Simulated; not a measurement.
# SiNH2 (doublet): wB97M-V, B2PLYP, RPA-PBE over a scan of the distance Si1–N2, cc-pVTZ

How well do these functionals follow the top wave-function level for SiNH2 (doublet) over a scan of the distance Si1–N2?

The runs use an electronic-structure code, Gaussian basis; cc-pVTZ, all electrons in the functionals, frozen cores in the correlation of double hybrids and RPA.

To be run: wB97M-V, B2PLYP, RPA-PBE, at 1.507 Å; 1.706 Å; 1.831 Å; 2.315 Å; 3.082 Å; 4.502 Å.

2 further runs of the same task are left out: 2 for a known fault of the program. Runs told in other sessions of the task aren't counted.

### Step 1. The system

The geometry derives from a PBE0/def2-TZVP stationary point (not a proven minimum). One bond is set to the value named and the two fragments are kept rigid.

4 atoms, charge 0, spin multiplicity 2.

Atoms are counted from 1 here; the program's logs count them from 0.

Bond lengths: Si1–N2 1.705 Å, N2–H3 1.010 Å, N2–H4 1.010 Å. Angles: Si1–N2–H3 124.3°, Si1–N2–H4 124.3°, H3–N2–H4 111.4°.

No dispersion term is added; wB97M-V holds VV10 nonlocal correlation.

The geometry shown and the zero of energy belong to the point 1.706 Å. The yardstick, UCCSDT(Q), and other wave-function levels (R restricted, U unrestricted, valence and pair active spaces) come from earlier runs.

### Step 2. wB97M-V, 1.507 Å

Contents of in.yaml:

```yaml
crystal:
  periodic: [false, false, false]
  atoms:
    - {symbol: Si, position_ang: [0.000000, 0.000000, 0.573437]}
    - {symbol: N, position_ang: [0.000000, 0.000000, -0.933563]}
    - {symbol: H, position_ang: [0.000000, 0.834992, -1.502626]}
    - {symbol: H, position_ang: [0.000000, -0.834993, -1.502626]}
basis:
  gaussian: {orbitals: cc-pVTZ}
magnetization: {spin_polarized: true, initial_magnetization: 1}
hamiltonian: {xc: {name: wB97M-V}}
output: {orbitals: {seedname: orbitals}}
```

Command:

```
dft run in.yaml --threads 2 --pin off --events-out ev --progress --plain --max-ram 16896MiB --backend cuda --devices 0, --max-vram 18GiB
```

The program printed, shortened:

```text
Functional definition: wB97M-V
  name "wB97M-V"
  cite "Mardirossian & Head-Gordon, J. Chem. Phys. 144, 214110 (2016) doi:10.1063/1.4952647"
  cite "Becke, J. Chem. Phys. 107, 8554 (1997) doi:10.1063/1.475007"
  cite "Vydrov & Van Voorhis, J. Chem. Phys. 133, 244103 (2010) doi:10.1063/1.3521275"
  # Of w^i u^j: cxij and so on, Table III.
[...]
  gx(w, u) = 1 - cx + cx01*u + cx10*w
  gss(w, u) = css00 + css04*u^4 + css10*w + css20*w^2 + css43*w^4*u^3
  gos(w, u) = cos00 + cos10*w + (cos20 + cos21*u)*w^2 + (cos60 + cos61*u)*w^6
[...]
      + integral(e_c_pw_mod_opposite_spin*gos(b97_w_opposite, b97_u_opposite)) + vv10(b, c)
579 factors; their error is unknown
121 factors; integrals over basis functions are off by at most 8.5e-5 eV
[...]
mean field -9397.84579137 eV, -345.3644627441 hartree, gradient 2.3e-5 eV, S^2 0.752234; 1 other end points of the search recorded, 0 dependent functions left out
reference -9397.84582286 eV, -345.3644639012 hartree; 12, 11 occupied and 80, 81 virtual orbitals, 579 factors
Total energy: -9397.84582286 eV, -345.3644639012 hartree
```

Run time: 2.5 s. Hardware: 1 × H100 (card shared with other runs) with 2 threads of AMD EPYC 7R13, shared host; peak host memory 0.86 GiB.

From the report: ⟨S²⟩ of the determinant 0.752 (pure doublet: 0.75).

### Step 3. wB97M-V, 1.706 Å

Contents of in.yaml:

```yaml
crystal:
  periodic: [false, false, false]
  atoms:
    - {symbol: Si, position_ang: [0.000000, 0.000000, 0.645532]}
    - {symbol: N, position_ang: [0.000000, 0.000000, -1.059936]}
    - {symbol: H, position_ang: [0.000000, 0.834992, -1.628999]}
    - {symbol: H, position_ang: [0.000000, -0.834993, -1.628999]}
basis:
  gaussian: {orbitals: cc-pVTZ}
magnetization: {spin_polarized: true, initial_magnetization: 1}
hamiltonian: {xc: {name: wB97M-V}}
output: {forces: true, orbitals: {seedname: orbitals}}
```

Launched as before.

The program printed, shortened:

```text
Functional definition: wB97M-V
  name "wB97M-V"
  cite "Mardirossian & Head-Gordon, J. Chem. Phys. 144, 214110 (2016) doi:10.1063/1.4952647"
  cite "Becke, J. Chem. Phys. 107, 8554 (1997) doi:10.1063/1.475007"
  cite "Vydrov & Van Voorhis, J. Chem. Phys. 133, 244103 (2010) doi:10.1063/1.3521275"
  # Of w^i u^j: cxij and so on, Table III.
[...]
  gx(w, u) = 1 - cx + cx01*u + cx10*w
  gss(w, u) = css00 + css04*u^4 + css10*w + css20*w^2 + css43*w^4*u^3
  gos(w, u) = cos00 + cos10*w + (cos20 + cos21*u)*w^2 + (cos60 + cos61*u)*w^6
[...]
      + integral(e_c_pw_mod_opposite_spin*gos(b97_w_opposite, b97_u_opposite)) + vv10(b, c)
579 factors; their error is unknown
121 factors; integrals over basis functions are off by at most 9.6e-5 eV
[...]
mean field -9398.70825654 eV, -345.3961577545 hartree, gradient 3.5e-5 eV, S^2 0.752542; 1 other end points of the search recorded, 0 dependent functions left out
[...]
reference -9398.70828835 eV, -345.3961589236 hartree; 12, 11 occupied and 80, 81 virtual orbitals, 579 factors
Total energy: -9398.70828835 eV, -345.3961589236 hartree
Atom 0 at     0.000000     0.000000     0.645532 Å, force     0.000000     0.000000     0.170531 eV/Å
Atom 1 at     0.000000     0.000000    -1.059936 Å, force    -0.000000     0.000000    -0.173994 eV/Å
Atom 2 at     0.000000     0.834992    -1.628999 Å, force     0.000000    -0.040664     0.001732 eV/Å
Atom 3 at     0.000000    -0.834993    -1.628999 Å, force     0.000000     0.040664     0.001732 eV/Å
Dipole moment:     0.000000     0.000000    -0.425122 e Å
```

Run time: 2.5 s. Hardware: 1 × H100 (card shared with other runs) with 2 threads of AMD EPYC 7R13, shared host; peak host memory 0.87 GiB.

From the report: ⟨S²⟩ of the determinant 0.753 (pure doublet: 0.75).

### Step 4. wB97M-V, 1.831 Å

Contents of in.yaml:

```yaml
crystal:
  periodic: [false, false, false]
  atoms:
    - {symbol: Si, position_ang: [0.000000, 0.000000, 0.691132]}
    - {symbol: N, position_ang: [0.000000, 0.000000, -1.139868]}
    - {symbol: H, position_ang: [0.000000, 0.834992, -1.708931]}
    - {symbol: H, position_ang: [0.000000, -0.834993, -1.708931]}
basis:
  gaussian: {orbitals: cc-pVTZ}
magnetization: {spin_polarized: true, initial_magnetization: 1}
hamiltonian: {xc: {name: wB97M-V}}
output: {forces: true, orbitals: {seedname: orbitals}}
```

Same command.

The program printed, shortened:

```text
Functional definition: wB97M-V
  name "wB97M-V"
  cite "Mardirossian & Head-Gordon, J. Chem. Phys. 144, 214110 (2016) doi:10.1063/1.4952647"
  cite "Becke, J. Chem. Phys. 107, 8554 (1997) doi:10.1063/1.475007"
  cite "Vydrov & Van Voorhis, J. Chem. Phys. 133, 244103 (2010) doi:10.1063/1.3521275"
  # Of w^i u^j: cxij and so on, Table III.
[...]
  gx(w, u) = 1 - cx + cx01*u + cx10*w
  gss(w, u) = css00 + css04*u^4 + css10*w + css20*w^2 + css43*w^4*u^3
  gos(w, u) = cos00 + cos10*w + (cos20 + cos21*u)*w^2 + (cos60 + cos61*u)*w^6
[...]
      + integral(e_c_pw_mod_opposite_spin*gos(b97_w_opposite, b97_u_opposite)) + vv10(b, c)
579 factors; their error is unknown
121 factors; integrals over basis functions are off by at most 1.0e-4 eV
[...]
mean field -9398.54043703 eV, -345.3899905013 hartree, gradient 2.7e-5 eV, S^2 0.752898; 1 other end points of the search recorded, 0 dependent functions left out
[...]
reference -9398.54046908 eV, -345.3899916791 hartree; 12, 11 occupied and 80, 81 virtual orbitals, 579 factors
Total energy: -9398.54046908 eV, -345.3899916791 hartree
Atom 0 at     0.000000     0.000000     0.691132 Å, force     0.000000     0.000000    -2.546227 eV/Å
Atom 1 at     0.000000     0.000000    -1.139868 Å, force    -0.000000    -0.000000     2.323324 eV/Å
Atom 2 at     0.000000     0.834992    -1.708931 Å, force     0.000000    -0.031801     0.111452 eV/Å
Atom 3 at     0.000000    -0.834993    -1.708931 Å, force     0.000000     0.031801     0.111452 eV/Å
Dipole moment:     0.000000     0.000000    -0.302637 e Å
```

Run time: 2.1 s. Hardware: 1 × H100 (card shared with other runs) with 2 threads of AMD EPYC 7R13, shared host; peak host memory 0.86 GiB.

From the report: ⟨S²⟩ of the determinant 0.753 (pure doublet: 0.75).

From 1.706 Å: +3.9 kcal/mol.

### Step 5. wB97M-V, 2.315 Å

Contents of in.yaml:

```yaml
crystal:
  periodic: [false, false, false]
  atoms:
    - {symbol: Si, position_ang: [0.000000, 0.000000, 0.866949]}
    - {symbol: N, position_ang: [0.000000, 0.000000, -1.448051]}
    - {symbol: H, position_ang: [0.000000, 0.834992, -2.017114]}
    - {symbol: H, position_ang: [0.000000, -0.834993, -2.017114]}
basis:
  gaussian: {orbitals: cc-pVTZ}
magnetization: {spin_polarized: true, initial_magnetization: 1}
hamiltonian: {xc: {name: wB97M-V}}
output: {forces: true, orbitals: {seedname: orbitals}}
```

Same command.

The program printed, shortened:

```text
Functional definition: wB97M-V
  name "wB97M-V"
  cite "Mardirossian & Head-Gordon, J. Chem. Phys. 144, 214110 (2016) doi:10.1063/1.4952647"
  cite "Becke, J. Chem. Phys. 107, 8554 (1997) doi:10.1063/1.475007"
  cite "Vydrov & Van Voorhis, J. Chem. Phys. 133, 244103 (2010) doi:10.1063/1.3521275"
  # Of w^i u^j: cxij and so on, Table III.
[...]
  gx(w, u) = 1 - cx + cx01*u + cx10*w
  gss(w, u) = css00 + css04*u^4 + css10*w + css20*w^2 + css43*w^4*u^3
  gos(w, u) = cos00 + cos10*w + (cos20 + cos21*u)*w^2 + (cos60 + cos61*u)*w^6
[...]
      + integral(e_c_pw_mod_opposite_spin*gos(b97_w_opposite, b97_u_opposite)) + vv10(b, c)
579 factors; their error is unknown
121 factors; integrals over basis functions are off by at most 1.2e-4 eV
[...]
mean field -9396.52807103 eV, -345.3160374148 hartree, gradient 2.5e-5 eV, S^2 0.762081; 3 other end points of the search recorded, 0 dependent functions left out
[...]
reference -9396.52810436 eV, -345.3160386396 hartree; 12, 11 occupied and 80, 81 virtual orbitals, 579 factors
Total energy: -9396.52810436 eV, -345.3160386396 hartree
Atom 0 at     0.000000     0.000000     0.866949 Å, force    -0.000000    -0.000000    -4.542225 eV/Å
Atom 1 at     0.000000     0.000000    -1.448051 Å, force     0.000000     0.000000     4.070415 eV/Å
Atom 2 at     0.000000     0.834992    -2.017114 Å, force    -0.000000     0.013529     0.235905 eV/Å
Atom 3 at     0.000000    -0.834993    -2.017114 Å, force    -0.000000    -0.013529     0.235905 eV/Å
Dipole moment:     0.000000     0.000000     0.189288 e Å
```

Run time: 3.4 s. Hardware: 1 × H100 (card shared with other runs) with 2 threads of AMD EPYC 7R13, shared host; peak host memory 0.87 GiB.

From the report: ⟨S²⟩ of the determinant 0.762 (pure doublet: 0.75).

From 1.706 Å: +50.3 kcal/mol.

### Step 6. wB97M-V, 3.082 Å

Contents of in.yaml:

```yaml
crystal:
  periodic: [false, false, false]
  atoms:
    - {symbol: Si, position_ang: [0.000000, 0.000000, 1.145567]}
    - {symbol: N, position_ang: [0.000000, 0.000000, -1.936433]}
    - {symbol: H, position_ang: [0.000000, 0.834992, -2.505496]}
    - {symbol: H, position_ang: [0.000000, -0.834993, -2.505496]}
basis:
  gaussian: {orbitals: cc-pVTZ}
magnetization: {spin_polarized: true, initial_magnetization: 1}
hamiltonian: {xc: {name: wB97M-V}}
output: {orbitals: {seedname: orbitals}}
```

Launched as before.

The program printed, shortened:

```text
Functional definition: wB97M-V
  name "wB97M-V"
  cite "Mardirossian & Head-Gordon, J. Chem. Phys. 144, 214110 (2016) doi:10.1063/1.4952647"
  cite "Becke, J. Chem. Phys. 107, 8554 (1997) doi:10.1063/1.475007"
  cite "Vydrov & Van Voorhis, J. Chem. Phys. 133, 244103 (2010) doi:10.1063/1.3521275"
  # Of w^i u^j: cxij and so on, Table III.
[...]
  gx(w, u) = 1 - cx + cx01*u + cx10*w
  gss(w, u) = css00 + css04*u^4 + css10*w + css20*w^2 + css43*w^4*u^3
  gos(w, u) = cos00 + cos10*w + (cos20 + cos21*u)*w^2 + (cos60 + cos61*u)*w^6
[...]
      + integral(e_c_pw_mod_opposite_spin*gos(b97_w_opposite, b97_u_opposite)) + vv10(b, c)
579 factors; their error is unknown
121 factors; integrals over basis functions are off by at most 1.3e-4 eV
[...]
mean field -9394.49089427 eV, -345.2411725497 hartree, gradient 7.1e-6 eV, S^2 1.698378; 11 other end points of the search recorded, 0 dependent functions left out
reference -9394.49092807 eV, -345.2411737917 hartree; 12, 11 occupied and 80, 81 virtual orbitals, 579 factors
Total energy: -9394.49092807 eV, -345.2411737917 hartree
```

Run time: 7 s. Hardware: 1 × H100 (card shared with other runs) with 2 threads of AMD EPYC 7R13, shared host; peak host memory 0.87 GiB.

From the report: ⟨S²⟩ of the determinant 1.698 (pure doublet: 0.75). The determinant of wB97M-V (⟨S²⟩ 1.70) is far from a pure spin state, so its energy mixes those of several spin states; that is harmless only where they are near-degenerate.

From 1.706 Å: +97.3 kcal/mol.

### Step 7. wB97M-V, 4.502 Å

Contents of in.yaml:

```yaml
crystal:
  periodic: [false, false, false]
  atoms:
    - {symbol: Si, position_ang: [0.000000, 0.000000, 3.661032]}
    - {symbol: N, position_ang: [0.000000, 0.000000, -0.840968]}
    - {symbol: H, position_ang: [0.000000, 0.834992, -1.410032]}
    - {symbol: H, position_ang: [0.000000, -0.834993, -1.410032]}
basis:
  gaussian: {orbitals: cc-pVTZ}
magnetization: {spin_polarized: true, initial_magnetization: 1}
hamiltonian: {xc: {name: wB97M-V}}
output: {orbitals: {seedname: orbitals}}
```

Launched as before.

The program printed, shortened:

```text
Functional definition: wB97M-V
  name "wB97M-V"
  cite "Mardirossian & Head-Gordon, J. Chem. Phys. 144, 214110 (2016) doi:10.1063/1.4952647"
  cite "Becke, J. Chem. Phys. 107, 8554 (1997) doi:10.1063/1.475007"
  cite "Vydrov & Van Voorhis, J. Chem. Phys. 133, 244103 (2010) doi:10.1063/1.3521275"
  # Of w^i u^j: cxij and so on, Table III.
[...]
  gx(w, u) = 1 - cx + cx01*u + cx10*w
  gss(w, u) = css00 + css04*u^4 + css10*w + css20*w^2 + css43*w^4*u^3
  gos(w, u) = cos00 + cos10*w + (cos20 + cos21*u)*w^2 + (cos60 + cos61*u)*w^6
[...]
      + integral(e_c_pw_mod_opposite_spin*gos(b97_w_opposite, b97_u_opposite)) + vv10(b, c)
579 factors; their error is unknown
121 factors; integrals over basis functions are off by at most 1.4e-4 eV
[...]
mean field -9394.12514803 eV, -345.2277316235 hartree, gradient 1.9e-6 eV, S^2 1.754191; 8 other end points of the search recorded, 0 dependent functions left out
reference -9394.12518632 eV, -345.2277330305 hartree; 12, 11 occupied and 80, 81 virtual orbitals, 579 factors
Total energy: -9394.12518632 eV, -345.2277330305 hartree
```

Wall time 6.5 s (1 × H100 (card shared with other runs) with 2 threads of AMD EPYC 7R13, shared host); peak host memory 0.87 GiB.

From the report: ⟨S²⟩ of the determinant 1.754 (pure doublet: 0.75). The determinant of wB97M-V (⟨S²⟩ 1.75) is far from a pure spin state, so its energy mixes those of several spin states; that is harmless only where they are near-degenerate.

From 1.706 Å: +105.7 kcal/mol.

### Step 8. B2PLYP, 1.507 Å

Contents of in.yaml:

```yaml
crystal:
  periodic: [false, false, false]
  atoms:
    - {symbol: Si, position_ang: [0.000000, 0.000000, 0.573437]}
    - {symbol: N, position_ang: [0.000000, 0.000000, -0.933563]}
    - {symbol: H, position_ang: [0.000000, 0.834992, -1.502626]}
    - {symbol: H, position_ang: [0.000000, -0.834993, -1.502626]}
basis:
  gaussian: {orbitals: cc-pVTZ}
magnetization: {spin_polarized: true, initial_magnetization: 1}
hamiltonian: {xc: {name: B2PLYP}}
correlation: {electrons: outside_noble_gas}
```

Launched as before.

The program printed, shortened:

```text
Functional definition: B2PLYP
  name "B2PLYP"
  cite "Grimme, J. Chem. Phys. 124, 034108 (2006) doi:10.1063/1.2148954"
  cite "Becke, Phys. Rev. A 38, 3098 (1988) doi:10.1103/PhysRevA.38.3098"
  cite "Lee, Yang & Parr, Phys. Rev. B 37, 785 (1988) doi:10.1103/PhysRevB.37.785"
[...]
540 factors; integrals over basis functions are off by at most 1.8e-3 eV
[...]
mean field -9391.94417085 eV, -345.1475821904 hartree, gradient 5.4e-6 eV, S^2 0.761884; 2 other end points of the search recorded, 0 dependent functions left out
6 core orbitals not correlated: weight in the atoms' cores, before any rotation towards them, 1.000 or more for the frozen orbitals, at most 0.000 for the correlated occupied ones
reference -9391.94427873 eV, -345.1475861549 hartree; 6, 5 occupied and 80, 81 virtual orbitals, 540 factors
second order -9.73205835 eV of doubles, -0.00000000 eV of singles
Total energy: -9394.57193448 eV, -345.2441507227 hartree
```

Run time: 1.9 s. Hardware: 1 × H100 (card shared with other runs) with 2 threads of AMD EPYC 7R13, shared host; peak host memory 0.8 GiB.

From the report: ⟨S²⟩ of the determinant 0.762 (pure doublet: 0.75).

### Step 9. B2PLYP, 1.706 Å

Contents of in.yaml:

```yaml
crystal:
  periodic: [false, false, false]
  atoms:
    - {symbol: Si, position_ang: [0.000000, 0.000000, 0.645532]}
    - {symbol: N, position_ang: [0.000000, 0.000000, -1.059936]}
    - {symbol: H, position_ang: [0.000000, 0.834992, -1.628999]}
    - {symbol: H, position_ang: [0.000000, -0.834993, -1.628999]}
basis:
  gaussian: {orbitals: cc-pVTZ}
magnetization: {spin_polarized: true, initial_magnetization: 1}
hamiltonian: {xc: {name: B2PLYP}}
correlation: {electrons: outside_noble_gas}
```

Same command.

The program printed, shortened:

```text
Functional definition: B2PLYP
  name "B2PLYP"
  cite "Grimme, J. Chem. Phys. 124, 034108 (2006) doi:10.1063/1.2148954"
  cite "Becke, Phys. Rev. A 38, 3098 (1988) doi:10.1103/PhysRevA.38.3098"
  cite "Lee, Yang & Parr, Phys. Rev. B 37, 785 (1988) doi:10.1103/PhysRevB.37.785"
[...]
541 factors; integrals over basis functions are off by at most 1.5e-3 eV
[...]
mean field -9392.77854864 eV, -345.1782450085 hartree, gradient 4.2e-6 eV, S^2 0.761820; 2 other end points of the search recorded, 0 dependent functions left out
6 core orbitals not correlated: weight in the atoms' cores, before any rotation towards them, 1.000 or more for the frozen orbitals, at most 0.000 for the correlated occupied ones
reference -9392.77865924 eV, -345.1782490730 hartree; 6, 5 occupied and 80, 81 virtual orbitals, 541 factors
second order -9.91373758 eV of doubles, -0.00000000 eV of singles
Total energy: -9395.45536839 eV, -345.2766163198 hartree
```

It took 1.7 s on 1 × H100 (card shared with other runs) with 2 threads of AMD EPYC 7R13, shared host; peak host memory 0.79 GiB.

From the report: ⟨S²⟩ of the determinant 0.762 (pure doublet: 0.75).

### Step 10. B2PLYP, 1.831 Å

Contents of in.yaml:

```yaml
crystal:
  periodic: [false, false, false]
  atoms:
    - {symbol: Si, position_ang: [0.000000, 0.000000, 0.691132]}
    - {symbol: N, position_ang: [0.000000, 0.000000, -1.139868]}
    - {symbol: H, position_ang: [0.000000, 0.834992, -1.708931]}
    - {symbol: H, position_ang: [0.000000, -0.834993, -1.708931]}
basis:
  gaussian: {orbitals: cc-pVTZ}
magnetization: {spin_polarized: true, initial_magnetization: 1}
hamiltonian: {xc: {name: B2PLYP}}
correlation: {electrons: outside_noble_gas}
```

Launched as before.

The program printed, shortened:

```text
Functional definition: B2PLYP
  name "B2PLYP"
  cite "Grimme, J. Chem. Phys. 124, 034108 (2006) doi:10.1063/1.2148954"
  cite "Becke, Phys. Rev. A 38, 3098 (1988) doi:10.1103/PhysRevA.38.3098"
  cite "Lee, Yang & Parr, Phys. Rev. B 37, 785 (1988) doi:10.1103/PhysRevB.37.785"
[...]
539 factors; integrals over basis functions are off by at most 1.6e-3 eV
[...]
mean field -9392.59068776 eV, -345.1713412487 hartree, gradient 7.8e-7 eV, S^2 0.761788; 2 other end points of the search recorded, 0 dependent functions left out
6 core orbitals not correlated: weight in the atoms' cores, before any rotation towards them, 1.000 or more for the frozen orbitals, at most 0.000 for the correlated occupied ones
reference -9392.59079912 eV, -345.1713453409 hartree; 6, 5 occupied and 80, 81 virtual orbitals, 539 factors
second order -10.04923933 eV of doubles, -0.00000000 eV of singles
Total energy: -9395.30409374 eV, -345.2710570790 hartree
```

Run time: 2 s. Hardware: 1 × H100 (card shared with other runs) with 2 threads of AMD EPYC 7R13, shared host; peak host memory 0.8 GiB.

From the report: ⟨S²⟩ of the determinant 0.762 (pure doublet: 0.75).

From 1.706 Å: +3.5 kcal/mol.

### Step 11. B2PLYP, 2.315 Å

Contents of in.yaml:

```yaml
crystal:
  periodic: [false, false, false]
  atoms:
    - {symbol: Si, position_ang: [0.000000, 0.000000, 0.866949]}
    - {symbol: N, position_ang: [0.000000, 0.000000, -1.448051]}
    - {symbol: H, position_ang: [0.000000, 0.834992, -2.017114]}
    - {symbol: H, position_ang: [0.000000, -0.834993, -2.017114]}
basis:
  gaussian: {orbitals: cc-pVTZ}
magnetization: {spin_polarized: true, initial_magnetization: 1}
hamiltonian: {xc: {name: B2PLYP}}
correlation: {electrons: outside_noble_gas}
```

Launched as before.

The program printed, shortened:

```text
Functional definition: B2PLYP
  name "B2PLYP"
  cite "Grimme, J. Chem. Phys. 124, 034108 (2006) doi:10.1063/1.2148954"
  cite "Becke, Phys. Rev. A 38, 3098 (1988) doi:10.1103/PhysRevA.38.3098"
  cite "Lee, Yang & Parr, Phys. Rev. B 37, 785 (1988) doi:10.1103/PhysRevB.37.785"
[...]
543 factors; integrals over basis functions are off by at most 8.8e-4 eV
[...]
mean field -9390.52934274 eV, -345.0955882162 hartree, gradient 3.6e-6 eV, S^2 0.772000; 6 other end points of the search recorded, 0 dependent functions left out
6 core orbitals not correlated: weight in the atoms' cores, before any rotation towards them, 1.000 or more for the frozen orbitals, at most 0.000 for the correlated occupied ones
reference -9390.52946006 eV, -345.0955925277 hartree; 6, 5 occupied and 80, 81 virtual orbitals, 543 factors
second order -10.63153156 eV of doubles, -0.00000000 eV of singles
Total energy: -9393.39997358 eV, -345.2010819539 hartree
```

It took 2.5 s on 1 × H100 (card shared with other runs) with 2 threads of AMD EPYC 7R13, shared host; peak host memory 0.8 GiB.

From the report: ⟨S²⟩ of the determinant 0.772 (pure doublet: 0.75).

From 1.706 Å: +47.4 kcal/mol.

(Part 1 of 2 ends here.)
